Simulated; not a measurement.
# CHAlO (triplet): inputs that go wrong at a displaced geometry (v1)

3 inputs are run for CHAlO (triplet) as typed; the log has to tell whether the result can be used and what must change.

The runs use an electronic-structure code, Gaussian basis; the settings change from run to run.

22 further runs of the same task are left out: 4 that didn't finish, 18 set aside as unsound or not needed.

## 1. The system

The geometry is a PBE0/def2-TZVP stationary point (not a proven minimum) with its atoms shifted at random (size 0.040 Å).

4 atoms, charge 0, spin multiplicity 3.

Atoms are counted from 1 here; the program's logs count them from 0.

Bond lengths: Al1–C2 1.935 Å, Al1–H4 1.555 Å, C2–O3 1.192 Å. Angles: C2–Al1–H4 114.1°, Al1–C2–O3 174.9°.

Coordinates:

```xyz
4
charge 0, multiplicity 3
Al   -0.0123   -0.1147    1.2907
C    -0.0131    0.0590   -0.6367
O     0.0348    0.0709   -1.8278
H    -0.0679    1.2408    2.0498
```

## 2. Try 1

in.yaml

```yaml
crystal:
  periodic: [false, false, false]
  atoms:
    - {symbol: Al, position_ang: [-0.012285, -0.114663, 1.290682]}
    - {symbol: C, position_ang: [-0.013118, 0.059003, -0.636670]}
    - {symbol: O, position_ang: [0.034846, 0.070905, -1.827807]}
    - {symbol: H, position_ang: [-0.067931, 1.240836, 2.049812]}
basis:
  gaussian: {orbitals: STO-3G}
magnetization: {spin_polarized: false, initial_magnetization: 2}
correlation: {method: fic_mrcisd_q, electrons: all, active_space: {window: {electrons: 2, orbitals: 1}}}
```

Command:

```bash
$ dft run in.yaml --threads 1 --pin off --events-out ev --progress --plain --max-ram 2393MiB
```

Output:

```text
Functional definition: HF
  name "HF"
  cite "Fock, Z. Phys. 61, 126 (1930) doi:10.1007/BF01340294"
  parent pbe
  exchange = exact_x
  correlation = 0
246 factors; integrals over basis functions are off by at most 3.9e-5 eV
mean field evaluation 1: about -9540.6370 eV, gradient 2.3e1 eV
mean field evaluation 2: about -9540.6931 eV, gradient 2.3e1 eV
mean field evaluation 4: about -9543.4386 eV, gradient 2.2e0 eV
mean field evaluation 8: about -9543.5282 eV, gradient 6.8e-2 eV
mean field evaluation 16: about -9543.5253 eV, gradient 3.7e-1 eV
mean field -9543.52658366 eV, -350.7181331147 hartree, gradient 3.4e-6 eV, S^2 2.000000; 4 other end points of the search recorded, 0 dependent functions left out
reference -9543.52658366 eV, -350.7181331147 hartree; 15, 13 occupied and 5, 7 virtual orbitals, 246 factors
Error: 2 electrons in 1 orbitals form no window around the highest filled level of the reference
```

It took 0.19 s on 1 thread of Arm Neoverse V1, shared host.

What is wrong: The run stopped with an error. The active window can't be built from these electrons and orbitals. To mend it, choose counts that fit the spin, the electrons and the basis.

## 3. Try 2

in.yaml

```yaml
crystal:
  periodic: [false, false, false]
  atoms:
    - {symbol: Al, position_ang: [-0.012285, -0.114663, 1.290682]}
    - {symbol: C, position_ang: [-0.013118, 0.059003, -0.636670]}
    - {symbol: O, position_ang: [0.034846, 0.070905, -1.827807]}
    - {symbol: H, position_ang: [-0.067931, 1.240836, 2.049812]}
basis:
  gaussian: {orbitals: STO-3G}
magnetization: {spin_polarized: false, initial_magnetization: 2}
correlation: {active_space: {window: {electrons: 8, orbitals: 2}}}
accuracy: high
scf: {lower_state_search: light}
```

Same command.

Output:

```text
Functional definition: HF
  name "HF"
  cite "Fock, Z. Phys. 61, 126 (1930) doi:10.1007/BF01340294"
  parent pbe
  exchange = exact_x
  correlation = 0
347 factors; integrals over basis functions are off by at most 4.8e-9 eV
mean field evaluation 1: about -9540.6357 eV, gradient 2.3e1 eV
mean field evaluation 2: about -9540.6929 eV, gradient 2.3e1 eV
mean field evaluation 4: about -9543.4390 eV, gradient 2.2e0 eV
mean field evaluation 8: about -9543.5285 eV, gradient 6.8e-2 eV
mean field evaluation 16: about -9543.1461 eV, gradient 1.8e0 eV
mean field -9543.52666780 eV, -350.7181362068 hartree, gradient 1.8e-8 eV, S^2 2.000000; 4 other end points of the search recorded, 0 dependent functions left out
reference -9543.52666780 eV, -350.7181362068 hartree; 15, 13 occupied and 5, 7 virtual orbitals, 347 factors
Error: 8 electrons in 2 orbitals form no window around the highest filled level of the reference
```

Run time: 0.18 s. Hardware: 1 thread of Arm Neoverse V1, shared host.

Diagnosis: The run stopped with an error. The active window can't be built from these electrons and orbitals. Cure: choose counts that fit the spin, the electrons and the basis.

## 4. Try 3

in.yaml

```yaml
crystal:
  periodic: [false, false, false]
  atoms:
    - {symbol: Al, position_ang: [-0.012285, -0.114663, 1.290682]}
    - {symbol: C, position_ang: [-0.013118, 0.059003, -0.636670]}
    - {symbol: O, position_ang: [0.034846, 0.070905, -1.827807]}
    - {symbol: H, position_ang: [-0.067931, 1.240836, 2.049812]}
basis:
  gaussian: {orbitals: cc-pVDZ}
magnetization: {spin_polarized: false, initial_magnetization: 2}
correlation: {active_space: {window: {electrons: 40, orbitals: 30}}}
accuracy: high
```

The command is unchanged.

Output:

```text
Functional definition: HF
  name "HF"
  cite "Fock, Z. Phys. 61, 126 (1930) doi:10.1007/BF01340294"
  parent pbe
  exchange = exact_x
  correlation = 0
1034 factors; integrals over basis functions are off by at most 3.2e-9 eV
mean field evaluation 1: about -9662.0951 eV, gradient 2.6e1 eV
mean field evaluation 2: about -9662.1014 eV, gradient 2.6e1 eV
mean field evaluation 4: about -9664.5537 eV, gradient 3.3e0 eV
mean field evaluation 8: about -9664.6759 eV, gradient 2.0e-1 eV
mean field evaluation 16: about -9664.5551 eV, gradient 1.9e0 eV
mean field -9664.67668001 eV, -355.1703170371 hartree, gradient 3.8e-8 eV, S^2 2.000000; 4 other end points of the search recorded, 0 dependent functions left out
reference -9664.67668001 eV, -355.1703170371 hartree; 15, 13 occupied and 36, 38 virtual orbitals, 1034 factors
Error: 40 electrons in 30 orbitals form no window around the highest filled level of the reference
```

Wall time 1 s (1 thread of Arm Neoverse V1, shared host).

What is wrong: The run stopped with an error. The active window can't be built from these electrons and orbitals. Cure: choose counts that fit the spin, the electrons and the basis.

## 5. How the runs ended

```
try                  level                ended                                                               cause    time
  1   MRCISD+Q(2,1)/STO-3G  stopped by an error  the active window can't be built from these electrons and orbitals  0.19 s
  2     CASSCF(8,2)/STO-3G  stopped by an error  the active window can't be built from these electrons and orbitals  0.18 s
  3  CASSCF(40,30)/cc-pVDZ  stopped by an error  the active window can't be built from these electrons and orbitals     1 s
```

3 stopped by an error.
